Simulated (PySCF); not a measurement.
# H3SiCH2F: NMR shifts at several levels of theory

Aim: compute the NMR shifts of H3SiCH2F (`FC[SiH3]`) at several levels, and see how far they spread and what each costs.

The runs use PySCF 2.14.0, with density-fitted response routines of our own; the level of theory stands in each step. All values are computed, except where a source is named. Atoms are numbered from 0 throughout.

**What was measured.**

From G. Saielli, R. Bini, A. Bagno, Computational 19F NMR. 2. Organic compounds, RSC Adv. 2014, ESI (exp. from Berger-Braun-Kalinowski 1994 and Everett 1995): 19F shift of F0 against CFCl3 (phase not stated) -265 ppm.

The runs below are set against these values where they give the same quantity.

### Step 1. Starting geometry

8 atoms, charge 0, multiplicity 1; geometry from: GFN2-xTB.

Bonds of the start (Å): F0–C1 1.38, C1–Si2 1.92, C1–H3 1.09, C1–H4 1.09, Si2–H5 1.46, Si2–H6 1.46, Si2–H7 1.46.

### Step 2. Relaxing the molecule at PBE0-D3(BJ)/def2-SVP

What the job is given:

```
{"job": {"xc": "PBE0", "basis": "def2-SVP", "d3": "d3bj", "grid": 1, "kind": "geom"}, "charge": 0, "multiplicity": 1}
F      1.613970     0.181960    -1.010070
C      0.943970    -0.058780     0.174080
Si    -0.949390     0.050240    -0.109250
H      1.263930    -1.048820     0.509050
H      1.314490     0.680440     0.888990
H     -1.273050     1.396800    -0.574030
H     -1.316220    -0.950230    -1.108850
H     -1.579580    -0.232780     1.180940
```

The program printed:

```text
step   0  E = -429.95442017  max force = 0.021042
step   1  E = -429.95657201  max force = 0.004841
step   2  E = -429.95665055  max force = 0.002195
step   3  E = -429.95666506  max force = 0.000399
optimisation converged
```

Wall time 5.1 s (1 thread, shared host).

Step by step:

```csv
step,energy from step 0 (eV),largest force component (eV/Å)
0,0.0000,1.0820
1,-0.0586,0.2489
2,-0.0607,0.1129
3,-0.0611,0.0205
```

Distances of close pairs at the start and the end, largest changes first:

| bond | before (Å) | after (Å) | change (Å) |
| --- | --- | --- | --- |
| Si2–H7 | 1.463 | 1.495 | +0.032 |
| Si2–H5 | 1.461 | 1.492 | +0.031 |
| Si2–H6 | 1.461 | 1.492 | +0.031 |
| C1–Si2 | 1.918 | 1.902 | -0.016 |
| C1–H3 | 1.093 | 1.105 | +0.012 |
| C1–H4 | 1.093 | 1.105 | +0.012 |
| F0–C1 | 1.382 | 1.380 | -0.002 |

The end geometry stands in the next job.

```
                         at the end point                 value
  point group (found at 0.08 Å tolerance)                    Cs
rotational constants (GHz, main isotopes)  27.254, 5.043, 4.611
                        dipole moment (D)                  1.55
```

### Step 3. Nuclear shieldings: PBE0/cc-pVDZ

What the job is given:

```
{"job": {"kind": "nmr", "xc": "PBE0", "basis": "cc-pVDZ", "pop": true}, "charge": 0, "multiplicity": 1}
F      1.623401     0.194058    -1.026574
C      0.967279    -0.056837     0.161262
Si    -0.912254     0.046150    -0.108883
H      1.257136    -1.056986     0.530439
H      1.297239     0.677313     0.917963
H     -1.280270     1.411449    -0.584413
H     -1.331015    -0.961567    -1.126145
H     -1.603395    -0.234750     1.187210
```

Method: GIAO PBE0/cc-pVDZ NMR shielding, non-relativistic, gas phase.

The program printed:

```text
coarse grid: 6896 points
cycle   1  E = -430.1146503302  dE = -2.726e-03  |g| = 4.285e-01  |ddm| = 4.596e+00
cycle   2  E = -430.0889623738  dE =  2.569e-02  |g| = 5.967e-01  |ddm| = 1.194e+00
cycle   3  E = -430.1458650028  dE = -5.690e-02  |g| = 3.492e-02  |ddm| = 6.678e-01
cycle   4  E = -430.1460649703  dE = -2.000e-04  |g| = 1.539e-02  |ddm| = 7.328e-02
cycle   5  E = -430.1461253706  dE = -6.040e-05  |g| = 3.299e-03  |ddm| = 3.277e-02
cycle   6  E = -430.1461278492  dE = -2.479e-06  |g| = 1.786e-04  |ddm| = 5.425e-03
final grid: 61600 points
cycle   7  E = -430.1533132136  dE = -7.861e-06  |g| = 5.746e-03  |ddm| = 2.718e-02
cycle   8  E = -430.1533074618  dE =  5.752e-06  |g| = 8.014e-03  |ddm| = 1.939e-02
cycle   9  E = -430.1533204235  dE = -1.296e-05  |g| = 4.764e-04  |ddm| = 1.068e-02
cycle  10  E = -430.1533204671  dE = -4.358e-08  |g| = 1.427e-04  |ddm| = 9.426e-04
cycle  11  E = -430.1533204710  dE = -3.897e-09  |g| = 1.301e-05  |ddm| = 2.034e-04
cycle  12  E = -430.1533204710  dE = -4.547e-11  |g| = 2.018e-06  |ddm| = 3.691e-05
converged SCF energy = -430.1533204710

GIAO shielding tensors (ppm)
atom      isotropic    diamagn.    paramagn.     s11        s22        s33       span
  0 F      470.555     469.081       1.474    423.361    469.080    519.225     95.864
  1 C      127.215     241.814    -114.599     80.165    101.343    200.137    119.972
  2 Si     479.165     881.830    -402.666    451.358    475.028    511.108     59.751
  3 H       26.700      28.574      -1.874     22.702     26.585     30.814      8.112
  4 H       26.699      28.575      -1.876     22.709     26.578     30.810      8.101
  5 H       27.331      29.020      -1.689     24.496     25.444     32.053      7.557
  6 H       27.330      29.020      -1.690     24.499     25.444     32.047      7.549
  7 H       27.578      29.052      -1.475     25.017     25.249     32.467      7.451
```

Wall time 3.5 s (1 thread, shared host).

The references, computed at this level on geometries of the same kind, shield at (ppm): 1H TMS 31.29, 13C TMS 196.8, 29Si TMS 418.6, 19F CFCl3 200.9. Their shielding less the atom's gives the shift. The references are single molecules in the gas phase, so shifts against H2O, NH3, PH3, H3PO4 or CFCl3 are not on the usual liquid scales and can be off by tens of ppm. Atoms listed in one row are averaged.

| atoms | environment | σ (ppm) | δ (ppm) | measured |
| --- | --- | --- | --- | --- |
| C1 | sp3 CH2 bonded to F and Si | 127.2 | 69.5 | – |
| H3, H4 | hydrogen on an sp3 CH2 bonded to F and Si | 26.70 | 4.59 | – |
| H5, H6, H7 | hydrogen on a silicon bonded to C | 27.41 | 3.88 | – |
| F0 | fluorine on an sp3 carbon | 470.6 | -269.6 | -265.0 |
| Si2 | silicon bonded to C, 3 H | 479.2 | -60.6 | – |

Sources of the measured values: G. Saielli, R. Bini, A. Bagno, Computational 19F NMR. 2. Organic compounds, RSC Adv. 2014, ESI (exp. from Berger-Braun-Kalinowski 1994 and Everett 1995), against CFCl3.

The run also stored atomic charges by several schemes (e):

| atoms | Mulliken | IAO | Hirshfeld | ESP fit |
| --- | --- | --- | --- | --- |
| F0 | -0.25 | -0.31 | -0.11 | -0.21 |
| C1 | 0.05 | -0.23 | -0.06 | 0.02 |
| Si2 | 0.21 | 0.56 | 0.30 | 0.25 |

Mayer bond orders: F0–C1 0.99, C1–Si2 1.00.

### Step 4. Shielding tensors: PBE0/cc-pVTZ

Same as in step 3 but for these lines:

```diff
@@ -1,2 +1,2 @@
-{"job": {"kind": "nmr", "xc": "PBE0", "basis": "cc-pVDZ", "pop": true}, "charge": 0, "multiplicity": 1}
+{"job": {"kind": "nmr", "xc": "PBE0", "basis": "cc-pVTZ", "pop": true}, "charge": 0, "multiplicity": 1}
 F      1.623401     0.194058    -1.026574
```

Level: GIAO PBE0/cc-pVTZ NMR shielding, non-relativistic, gas phase.

The program printed:

```text
coarse grid: 6896 points
cycle   1  E = -430.1850672264  dE = -3.461e-02  |g| = 4.230e-01  |ddm| = 4.871e+00
cycle   2  E = -430.1576640109  dE =  2.740e-02  |g| = 6.224e-01  |ddm| = 1.093e+00
cycle   3  E = -430.2132522203  dE = -5.559e-02  |g| = 3.887e-02  |ddm| = 6.330e-01
cycle   4  E = -430.2134589332  dE = -2.067e-04  |g| = 1.527e-02  |ddm| = 6.848e-02
cycle   5  E = -430.2135088272  dE = -4.989e-05  |g| = 4.919e-03  |ddm| = 3.075e-02
cycle   6  E = -430.2135142571  dE = -5.430e-06  |g| = 3.245e-04  |ddm| = 7.694e-03
final grid: 61600 points
cycle   7  E = -430.2185722630  dE = -2.859e-05  |g| = 5.869e-03  |ddm| = 4.738e-02
cycle   8  E = -430.2185668445  dE =  5.419e-06  |g| = 8.147e-03  |ddm| = 1.839e-02
cycle   9  E = -430.2185791161  dE = -1.227e-05  |g| = 6.708e-04  |ddm| = 9.918e-03
cycle  10  E = -430.2185791809  dE = -6.481e-08  |g| = 2.289e-04  |ddm| = 1.141e-03
cycle  11  E = -430.2185791903  dE = -9.332e-09  |g| = 2.510e-05  |ddm| = 3.152e-04
cycle  12  E = -430.2185791904  dE = -1.330e-10  |g| = 4.066e-06  |ddm| = 3.531e-05
converged SCF energy = -430.2185791904

GIAO shielding tensors (ppm)
atom      isotropic    diamagn.    paramagn.     s11        s22        s33       span
  0 F      467.298     468.007      -0.709    411.091    471.884    518.919    107.828
  1 C      113.746     236.999    -123.253     65.337     85.764    190.137    124.800
  2 Si     427.288     885.300    -458.012    396.513    421.176    464.177     67.664
  3 H       26.650      28.559      -1.909     22.757     26.467     30.727      7.970
  4 H       26.650      28.560      -1.910     22.765     26.460     30.723      7.958
  5 H       27.288      28.861      -1.573     24.626     25.534     31.703      7.077
  6 H       27.288      28.861      -1.574     24.631     25.534     31.698      7.067
  7 H       27.469      28.859      -1.390     25.023     25.202     32.183      7.160
```

Run time: 9.1 s. Hardware: 1 thread, shared host.

Key values: δ C1 73.5, F0 -284.7, Si2 -67.3, H3 4.64, H5 3.94 ppm (means over like atoms).

### Step 5. Nuclear shieldings: PBE0/aug-cc-pVDZ

Same as in step 4 but for these lines:

```diff
@@ -1,2 +1,2 @@
-{"job": {"kind": "nmr", "xc": "PBE0", "basis": "cc-pVTZ", "pop": true}, "charge": 0, "multiplicity": 1}
+{"job": {"kind": "nmr", "xc": "PBE0", "basis": "aug-cc-pVDZ", "pop": true}, "charge": 0, "multiplicity": 1}
 F      1.623401     0.194058    -1.026574
```

With the program's defaults for keys left out, this is: GIAO PBE0/aug-cc-pVDZ NMR shielding, non-relativistic, gas phase.

The program printed:

```text
coarse grid: 6896 points
cycle   1  E = -430.1386081494  dE = -1.226e-02  |g| = 3.648e-01  |ddm| = 5.163e+00
cycle   2  E = -430.1144706405  dE =  2.414e-02  |g| = 5.436e-01  |ddm| = 9.757e-01
cycle   3  E = -430.1622857686  dE = -4.782e-02  |g| = 3.328e-02  |ddm| = 5.237e-01
cycle   4  E = -430.1624663828  dE = -1.806e-04  |g| = 1.025e-02  |ddm| = 6.979e-02
cycle   5  E = -430.1624894954  dE = -2.311e-05  |g| = 4.318e-03  |ddm| = 2.822e-02
cycle   6  E = -430.1624940968  dE = -4.601e-06  |g| = 2.179e-04  |ddm| = 7.971e-03
final grid: 61600 points
cycle   7  E = -430.1696939585  dE = -9.514e-06  |g| = 5.723e-03  |ddm| = 5.494e-02
cycle   8  E = -430.1696880652  dE =  5.893e-06  |g| = 8.087e-03  |ddm| = 2.031e-02
cycle   9  E = -430.1697010755  dE = -1.301e-05  |g| = 6.134e-04  |ddm| = 1.062e-02
cycle  10  E = -430.1697011480  dE = -7.252e-08  |g| = 1.597e-04  |ddm| = 1.056e-03
cycle  11  E = -430.1697011529  dE = -4.892e-09  |g| = 1.630e-05  |ddm| = 2.389e-04
cycle  12  E = -430.1697011530  dE = -6.889e-11  |g| = 2.037e-06  |ddm| = 4.733e-05
converged SCF energy = -430.1697011530

GIAO shielding tensors (ppm)
atom      isotropic    diamagn.    paramagn.     s11        s22        s33       span
  0 F      467.376     470.104      -2.728    412.287    474.491    515.350    103.064
  1 C      124.626     212.092     -87.466     76.230     98.305    199.343    123.112
  2 Si     487.432     892.990    -405.557    459.033    479.673    523.591     64.558
  3 H       26.579      29.579      -3.000     22.540     26.514     30.684      8.145
  4 H       26.579      29.587      -3.008     22.548     26.507     30.681      8.134
  5 H       27.280      27.848      -0.568     24.499     25.491     31.851      7.352
  6 H       27.280      27.850      -0.571     24.503     25.490     31.846      7.342
  7 H       27.468      27.547      -0.079     24.886     25.128     32.389      7.503
```

It took 6.1 s on 1 thread, shared host.

Key values: δ C1 70.5, F0 -273.2, Si2 -70.7, H3 4.82, H5 4.05 ppm (means over like atoms).

### Step 6. Shielding tensors: PBE0/IGLO-III

Same as in step 5 but for these lines:

```diff
@@ -1,2 +1,2 @@
-{"job": {"kind": "nmr", "xc": "PBE0", "basis": "aug-cc-pVDZ", "pop": true}, "charge": 0, "multiplicity": 1}
+{"job": {"kind": "nmr", "xc": "PBE0", "basis": "IGLO-III", "pop": true}, "charge": 0, "multiplicity": 1}
 F      1.623401     0.194058    -1.026574
```

With the program's defaults for keys left out, this is: GIAO PBE0/IGLO-III NMR shielding, non-relativistic, gas phase.

The program printed:

```text
coarse grid: 6896 points
cycle   1  E = -430.1916427781  dE = -4.974e-02  |g| = 4.332e-01  |ddm| = 1.763e+00
cycle   2  E = -430.1609693083  dE =  3.067e-02  |g| = 6.404e-01  |ddm| = 4.791e-01
cycle   3  E = -430.2197482713  dE = -5.878e-02  |g| = 4.723e-02  |ddm| = 2.935e-01
cycle   4  E = -430.2200280187  dE = -2.797e-04  |g| = 1.409e-02  |ddm| = 2.263e-02
cycle   5  E = -430.2200639301  dE = -3.591e-05  |g| = 5.518e-03  |ddm| = 1.073e-02
cycle   6  E = -430.2200709453  dE = -7.015e-06  |g| = 4.430e-04  |ddm| = 3.677e-03
final grid: 61600 points
cycle   7  E = -430.2280697158  dE = -4.724e-05  |g| = 5.778e-03  |ddm| = 2.691e-02
cycle   8  E = -430.2280648299  dE =  4.886e-06  |g| = 7.794e-03  |ddm| = 6.097e-03
cycle   9  E = -430.2280762081  dE = -1.138e-05  |g| = 7.544e-04  |ddm| = 3.199e-03
cycle  10  E = -430.2280762740  dE = -6.584e-08  |g| = 3.338e-04  |ddm| = 5.227e-04
cycle  11  E = -430.2280762934  dE = -1.940e-08  |g| = 3.457e-05  |ddm| = 1.920e-04
cycle  12  E = -430.2280762936  dE = -1.996e-10  |g| = 3.192e-06  |ddm| = 1.846e-05
converged SCF energy = -430.2280762936

GIAO shielding tensors (ppm)
atom      isotropic    diamagn.    paramagn.     s11        s22        s33       span
  0 F      467.809     464.080       3.729    408.929    475.441    519.057    110.128
  1 C      108.062     244.912    -136.850     58.015     79.354    186.815    128.800
  2 Si     418.590     887.061    -468.471    387.387    414.030    454.353     66.967
  3 H       26.689      28.011      -1.322     22.873     26.464     30.730      7.858
  4 H       26.688      28.013      -1.325     22.880     26.457     30.727      7.847
  5 H       27.230      29.104      -1.874     24.596     25.530     31.564      6.968
  6 H       27.229      29.104      -1.874     24.600     25.530     31.559      6.958
  7 H       27.386      29.177      -1.791     24.937     25.178     32.044      7.107
```

It took 8.7 s on 1 thread, shared host.

Key values: δ C1 75.7, F0 -293.2, Si2 -73.2, H3 4.69, H5 4.09 ppm (means over like atoms).

### Step 7. Nuclear shieldings: PBE0/pcSseg-0

Same as in step 6 but for these lines:

```diff
@@ -1,2 +1,2 @@
-{"job": {"kind": "nmr", "xc": "PBE0", "basis": "IGLO-III", "pop": true}, "charge": 0, "multiplicity": 1}
+{"job": {"kind": "nmr", "xc": "PBE0", "basis": "pcSseg-0", "pop": true}, "charge": 0, "multiplicity": 1}
 F      1.623401     0.194058    -1.026574
```

With the program's defaults for keys left out, this is: GIAO PBE0/pcSseg-0 NMR shielding, non-relativistic, gas phase.

The program printed:

```text
coarse grid: 6896 points
cycle   1  E = -429.4316791713  dE = -4.325e-02  |g| = 3.915e-01  |ddm| = 2.511e+00
cycle   2  E = -429.4139372076  dE =  1.774e-02  |g| = 5.480e-01  |ddm| = 8.342e-01
cycle   3  E = -429.4601047530  dE = -4.617e-02  |g| = 2.065e-02  |ddm| = 4.481e-01
cycle   4  E = -429.4601779629  dE = -7.321e-05  |g| = 1.315e-02  |ddm| = 4.238e-02
cycle   5  E = -429.4602224763  dE = -4.451e-05  |g| = 1.916e-03  |ddm| = 1.506e-02
cycle   6  E = -429.4602234488  dE = -9.724e-07  |g| = 3.665e-04  |ddm| = 3.015e-03
final grid: 61600 points
cycle   7  E = -429.4709878025  dE = -6.496e-06  |g| = 3.371e-03  |ddm| = 9.582e-03
cycle   8  E = -429.4709867382  dE =  1.064e-06  |g| = 4.004e-03  |ddm| = 7.441e-03
cycle   9  E = -429.4709907184  dE = -3.980e-06  |g| = 4.092e-04  |ddm| = 3.959e-03
cycle  10  E = -429.4709907410  dE = -2.258e-08  |g| = 6.886e-05  |ddm| = 3.589e-04
cycle  11  E = -429.4709907418  dE = -8.172e-10  |g| = 1.360e-05  |ddm| = 8.993e-05
converged SCF energy = -429.4709907418

GIAO shielding tensors (ppm)
atom      isotropic    diamagn.    paramagn.     s11        s22        s33       span
  0 F      490.252     469.482      20.770    415.533    517.021    538.202    122.669
  1 C      122.036     254.832    -132.796     72.362     93.577    200.169    127.807
  2 Si     453.200     879.364    -426.164    413.316    430.011    516.273    102.957
  3 H       28.343      29.921      -1.577     24.004     28.249     32.777      8.773
  4 H       28.342      29.922      -1.580     24.010     28.244     32.773      8.763
  5 H       28.627      28.180       0.447     25.188     27.137     33.557      8.369
  6 H       28.625      28.178       0.447     25.186     27.138     33.550      8.363
  7 H       28.887      28.267       0.620     25.380     27.110     34.171      8.791
```

It took 2 s on 1 thread, shared host.

In short: δ C1 71.5, F0 -311.9, Si2 -104.7, H3 4.49, H5 4.12 ppm (means over like atoms).

### Step 8. Run by run: NMR shifts

Shifts (ppm), means over like atoms, with basis size and wall time (the measured row can stand on another reference than the computed rows):

```csv
run,C1,H3,H5,F0,Si2,functions,time
PBE0/cc-pVDZ,69.5,4.59,3.88,-269.6,-60.6,71,3.5 s
PBE0/cc-pVTZ,73.5,4.64,3.94,-284.7,-67.3,164,9.1 s
PBE0/aug-cc-pVDZ,70.5,4.82,4.05,-273.2,-70.7,118,6.1 s
PBE0/IGLO-III,75.7,4.69,4.09,-293.2,-73.2,164,8.7 s
PBE0/pcSseg-0,71.5,4.49,4.12,-311.9,-104.7,41,2 s
measured,–,–,–,-265.0,–,–,–
```

Measured: G. Saielli, R. Bini, A. Bagno, Computational 19F NMR. 2. Organic compounds, RSC Adv. 2014, ESI (exp. from Berger-Braun-Kalinowski 1994 and Everett 1995).

### Step 9. Outcome

| quantity | value |
| --- | --- |
| point group | Cs |
| rotational constants (main isotopes) | 27.25, 5.04, 4.61 GHz |
| 13C shifts against TMS (PBE0/cc-pVDZ) | 69.5 ppm |
| 1H shifts against TMS (PBE0/cc-pVDZ, means over atoms taken as alike) | 4.59, 3.88 ppm |
| 19F shifts against CFCl3 (PBE0/cc-pVDZ) | -269.6 ppm |
| 29Si shifts against TMS (PBE0/cc-pVDZ) | -60.6 ppm |
| measured, and computed on the same scale | F0 δ -265.0, -269.6 ppm |
| range of the shift of Si2 | -104.7 to -60.6 ppm |

What this shows: Single values in the summary come from the first run of each kind that ended normally (PBE0/cc-pVDZ), which need not be the best level. The optimisation took 3 steps and gained 0.061 eV; among the close pairs (by a distance rule), Si2–H7 changed most, from 1.463 to 1.495 Å. At PBE0/cc-pVDZ: The widest tensor belongs to C1: span 120 ppm, with a paramagnetic part of -115 ppm. The one measured 19F shift is missed by -4.6 ppm (computed less measured, unscaled). Vibration, temperature and solvent are missing from the calculation, so part of the miss against the measured shifts is not the functional's. In ppm, Si2 moves most: its shift spreads over 44.1 ppm, from -104.7 (PBE0/pcSseg-0) to -60.6 (PBE0/cc-pVDZ). For the one measured 19F shift, PBE0/cc-pVDZ misses least (4.6 ppm, 3.5 s) and PBE0/pcSseg-0 most (46.9 ppm, 2 s). One molecule ranks no method: errors cancel, and vibration and temperature are missing from all runs.
